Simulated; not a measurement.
# AlP+ (quartet): one geometry, many settings, part 2 of 2

Gaussian basis; the settings change from run to run.

### Step 7. CCSDT on UHF/6-31G

Input file in.yaml:

```yaml
crystal:
  periodic: [false, false, false]
  atoms:
    - {symbol: Al, position_ang: [0.000000, 0.000000, 0.000000]}
    - {symbol: P, position_ang: [0.000000, 0.000000, 2.380600]}
basis:
  gaussian: {orbitals: 6-31G}
total_charge: 1
magnetization: {spin_polarized: true, initial_magnetization: 3}
hamiltonian: {pseudopotentials: {relativity: none}}
correlation: {method: ccsdt, electrons: valence, diis_vectors: 12}
output: {forces: true}
```

On the command line:

```console
dft run in.yaml --threads 1 --pin off --events-out ev --progress --plain --max-ram 2393MiB
```

The program printed:

```text
Functional definition: HF
  name "HF"
  cite "Fock, Z. Phys. 61, 126 (1930) doi:10.1007/BF01340294"
  parent pbe
  exchange = exact_x
  correlation = 0
494 factors; integrals over basis functions are off by at most 1.2e-7 eV
mean field evaluation 1: about -15844.5060 eV, gradient 9.1e0 eV
mean field evaluation 2: about -15844.5127 eV, gradient 9.1e0 eV
mean field evaluation 4: about -15845.6862 eV, gradient 1.3e0 eV
mean field evaluation 8: about -15845.7484 eV, gradient 3.7e-3 eV
mean field evaluation 16: about -15845.7427 eV, gradient 1.2e-1 eV
mean field evaluation 32: about -15842.1443 eV, gradient 1.2e0 eV
mean field evaluation 64: about -15845.7323 eV, gradient 6.8e-1 eV
mean field evaluation 96: about -15844.9711 eV, gradient 5.2e0 eV
mean field evaluation 128: about -15845.7235 eV, gradient 1.1e0 eV
mean field evaluation 160: about -15833.3097 eV, gradient 5.1e0 eV
mean field evaluation 192: about -15841.4929 eV, gradient 6.0e0 eV
mean field evaluation 224: about -15842.2068 eV, gradient 7.5e-3 eV
mean field -15845.74843068 eV, -582.3205141933 hartree, gradient 9.9e-6 eV, S^2 3.800516; 12 other end points of the search recorded, 0 dependent functions left out
determinant -15845.74843068 eV, -582.3205141933 hartree, with singles and doubles -15847.36111292 eV, -582.3797791727 hartree
determinant -15842.20687758 eV, -582.1903645176 hartree, with singles and doubles -15844.03292228 eV, -582.2574704227 hartree
determinant -15841.54614813 eV, -582.1660831582 hartree, with singles and doubles -15842.75979601 eV, -582.2106838951 hartree
determinant -15840.89100619 eV, -582.1420071358 hartree, with singles and doubles -15841.53125048 eV, -582.1655356797 hartree
10 core orbitals not correlated: weight in the atoms' cores, before any rotation towards them, 1.000 or more for the frozen orbitals, at most 0.000 for the correlated occupied ones
reference -15845.74843068 eV, -582.3205141933 hartree; 5, 2 occupied and 11, 14 virtual orbitals, 494 factors
second order -1.02042738 eV of doubles, -0.00000000 eV of singles
cycle   1  -1.33690822 eV  change   -3.2e-1 eV  update   7.7e-2
cycle   2  -1.59735757 eV  change   -2.6e-1 eV  update   4.1e-2
cycle   3  -1.64015741 eV  change   -4.3e-2 eV  update   1.7e-2
cycle   4  -1.64707002 eV  change   -6.9e-3 eV  update   7.9e-3
cycle   5  -1.65206830 eV  change   -5.0e-3 eV  update   2.8e-3
cycle   6  -1.65118868 eV  change    8.8e-4 eV  update   1.3e-3
cycle   7  -1.65084731 eV  change    3.4e-4 eV  update   6.7e-4
cycle   8  -1.65163717 eV  change   -7.9e-4 eV  update   2.9e-4
cycle   9  -1.65143868 eV  change    2.0e-4 eV  update   1.2e-4
cycle  10  -1.65135197 eV  change    8.7e-5 eV  update   4.9e-5
cycle  11  -1.65143019 eV  change   -7.8e-5 eV  update   2.0e-5
cycle  12  -1.65142878 eV  change    1.4e-6 eV  update   7.2e-6
cycle  13  -1.65141889 eV  change    9.9e-6 eV  update   2.9e-6
cycle  14  -1.65142357 eV  change   -4.7e-6 eV  update   1.3e-6
cycle  15  -1.65142304 eV  change    5.3e-7 eV  update   4.7e-7
the calculation of the forces begins
Total energy: -15847.39985372 eV, -582.3812028707 hartree
Atom 0 at     0.000000     0.000000     0.000000 Å, force     0.000000    -0.000000    -2.063560 eV/Å
Atom 1 at     0.000000     0.000000     2.380600 Å, force     0.000000     0.000000     2.063560 eV/Å
Dipole moment:     0.000000     0.000000    -0.629443 e Å
```

Wall time 2.8 s (1 thread of Arm Neoverse V1, shared host).

From the report: ⟨S²⟩ of the determinant 3.801 (pure quartet: 3.75); correlation -1.6514 eV; T1 0.028; largest double amplitude 0.09.

### Step 8. NEVPT2(3,4)/def2-SVPD

Input file in.yaml:

```yaml
crystal:
  periodic: [false, false, false]
  atoms:
    - {symbol: Al, position_ang: [0.000000, 0.000000, 0.000000]}
    - {symbol: P, position_ang: [0.000000, 0.000000, 2.380600]}
basis:
  gaussian: {orbitals: def2-SVPD}
total_charge: 1
magnetization: {spin_polarized: false, initial_magnetization: 3}
correlation: {method: sc_nevpt2, electrons: outside_noble_gas, active_space: {window: {electrons: 3, orbitals: 4}}}
```

Launched as before.

The program printed:

```text
Functional definition: HF
  name "HF"
  cite "Fock, Z. Phys. 61, 126 (1930) doi:10.1007/BF01340294"
  parent pbe
  exchange = exact_x
  correlation = 0
427 factors; integrals over basis functions are off by at most 8.7e-4 eV
mean field evaluation 1: about -15841.1749 eV, gradient 8.3e0 eV
mean field evaluation 2: about -15841.1929 eV, gradient 8.3e0 eV
mean field evaluation 4: about -15841.8243 eV, gradient 9.6e-1 eV
mean field evaluation 8: about -15841.8362 eV, gradient 1.7e-1 eV
mean field evaluation 16: about -15831.6204 eV, gradient 1.5e1 eV
mean field evaluation 32: about -15841.1934 eV, gradient 6.8e0 eV
mean field evaluation 64: about -15841.7874 eV, gradient 8.1e-1 eV
mean field -15841.83717740 eV, -582.1767782865 hartree, gradient 1.8e-6 eV, S^2 3.750000; 6 other end points of the search recorded, 0 dependent functions left out
reference -15841.83717740 eV, -582.1767782865 hartree; 15, 12 occupied and 33, 36 virtual orbitals, 427 factors
state -15841.83717740 eV, -582.1767782865 hartree
state -15841.83717740 eV, -582.1767782865 hartree; corrected -15844.94841623 eV, -582.2911142045 hartree
WARN: 1 active orbitals are nearly empty or full. The corrections depend on them more than the energy does, and are more stable in an active space without them
Total energy: -15844.94841623 eV, -582.2911142045 hartree
```

It took 1.5 s on 1 thread of Arm Neoverse V1, shared host.

From the report: 2 determinants; active occupations 1.00, 1.00, 1.00, 0.00. The report marks this result as in doubt.

### Step 9. HF (ROHF)/6-31G

Input file in.yaml:

```yaml
crystal:
  periodic: [false, false, false]
  atoms:
    - {symbol: Al, position_ang: [0.000000, 0.000000, 0.000000]}
    - {symbol: P, position_ang: [0.000000, 0.000000, 2.380600]}
basis:
  gaussian: {orbitals: 6-31G}
total_charge: 1
magnetization: {spin_polarized: false, initial_magnetization: 3}
hamiltonian: {xc: hf}
output: {forces: true, orbitals: {seedname: orbitals}}
```

Launched as before.

The program printed:

```text
Functional definition: HF
  name "HF"
  cite "Fock, Z. Phys. 61, 126 (1930) doi:10.1007/BF01340294"
  parent pbe
  exchange = exact_x
  correlation = 0
278 factors; integrals over basis functions are off by at most 1.1e-4 eV
mean field evaluation 1: about -15844.6931 eV, gradient 8.5e0 eV
mean field evaluation 2: about -15844.6970 eV, gradient 8.5e0 eV
mean field evaluation 4: about -15845.4788 eV, gradient 1.1e0 eV
mean field evaluation 8: about -15845.5293 eV, gradient 2.6e-1 eV
mean field evaluation 16: about -15826.1994 eV, gradient 4.8e1 eV
mean field -15845.53802193 eV, -582.3127818145 hartree, gradient 3.1e-5 eV, S^2 3.750000; 0 other end points of the search recorded, 0 dependent functions left out
the calculation of the forces begins
reference -15845.53802193 eV, -582.3127818145 hartree; 15, 12 occupied and 11, 14 virtual orbitals, 278 factors
Total energy: -15845.53802193 eV, -582.3127818145 hartree
Atom 0 at     0.000000     0.000000     0.000000 Å, force     0.000000    -0.000000    -2.540735 eV/Å
Atom 1 at     0.000000     0.000000     2.380600 Å, force    -0.000000     0.000000     2.540735 eV/Å
Dipole moment:     0.000000    -0.000000    -0.618824 e Å
```

Run time: 0.27 s. Hardware: 1 thread of Arm Neoverse V1, shared host.

### Step 10. MP2 on UHF/STO-3G

Input file in.yaml:

```yaml
crystal:
  periodic: [false, false, false]
  atoms:
    - {symbol: Al, position_ang: [0.000000, 0.000000, 0.000000]}
    - {symbol: P, position_ang: [0.000000, 0.000000, 2.380600]}
basis:
  gaussian: {orbitals: STO-3G}
total_charge: 1
magnetization: {spin_polarized: true, initial_magnetization: 3}
correlation: {method: mp2, electrons: valence}
```

Same command.

The program printed:

```text
Functional definition: HF
  name "HF"
  cite "Fock, Z. Phys. 61, 126 (1930) doi:10.1007/BF01340294"
  parent pbe
  exchange = exact_x
  correlation = 0
184 factors; integrals over basis functions are off by at most 5.5e-5 eV
mean field evaluation 1: about -15665.7654 eV, gradient 1.0e1 eV
mean field evaluation 2: about -15665.7711 eV, gradient 1.0e1 eV
mean field evaluation 4: about -15667.4466 eV, gradient 1.3e0 eV
mean field evaluation 8: about -15667.4914 eV, gradient 3.2e-3 eV
mean field evaluation 16: about -15661.5601 eV, gradient 1.0e-2 eV
mean field evaluation 32: about -15667.4468 eV, gradient 1.4e0 eV
mean field -15667.49143894 eV, -575.7696905740 hartree, gradient 2.8e-6 eV, S^2 3.785878; 4 other end points of the search recorded, 0 dependent functions left out
10 core orbitals not correlated: weight in the atoms' cores, before any rotation towards them, 1.000 or more for the frozen orbitals, at most 0.000 for the correlated occupied ones
reference -15667.49143894 eV, -575.7696905740 hartree; 5, 2 occupied and 3, 6 virtual orbitals, 184 factors
second order -0.64369846 eV of doubles, -0.00000000 eV of singles
Total energy: -15668.13513740 eV, -575.7933460562 hartree
```

Run time: 0.15 s. Hardware: 1 thread of Arm Neoverse V1, shared host.

From the report: ⟨S²⟩ of the determinant 3.786 (pure quartet: 3.75).

### Step 11. All runs side by side

 † marks a result that the program doubts.

```tsv
level	correlated	functions	energy (eV)	time
CCSD on ROHF/STO-3G (beside a point charge)	outside noble gas	18	-15664.0870	0.18 s
MRCISD+Q(relaxed)(7,5)/6-31G (lowest root of an average)	outside noble gas	26	-15847.4208	1.3 s
BCCD/def2-mTZVP (beside a point charge, on B3LYP orbitals)	outside noble gas	44	-15846.9657	3.6 s
CCSD/6-31++G** (on PBE0 orbitals)	outside noble gas	46	-15849.4959	1.8 s
CCSD(T) on ROHF/6-31G	outside noble gas	26	-15847.3869	0.66 s
CCSDT on UHF/6-31G	valence	26	-15847.3999	2.8 s
NEVPT2(3,4)/def2-SVPD †	outside noble gas	48	-15844.9484	1.5 s
HF (ROHF)/6-31G		26	-15845.5380	0.27 s
MP2 on UHF/STO-3G	valence	18	-15668.1351	0.15 s
```

### Step 12. Outcome

What follows sums up all 2 parts.

| quantity | value |
| --- | --- |
| runs | 9 |
| quickest | MP2 on UHF/STO-3G, 0.15 s |
| slowest | BCCD/def2-mTZVP (beside a point charge, on B3LYP orbitals), 3.6 s |

**Reading.** Total energies in different bases, with other cores or another treatment of relativity can't be set against each other. BCCD/def2-mTZVP (beside a point charge, on B3LYP orbitals) took 24 times as long as MP2 on UHF/STO-3G; the jobs differ in more than the method.
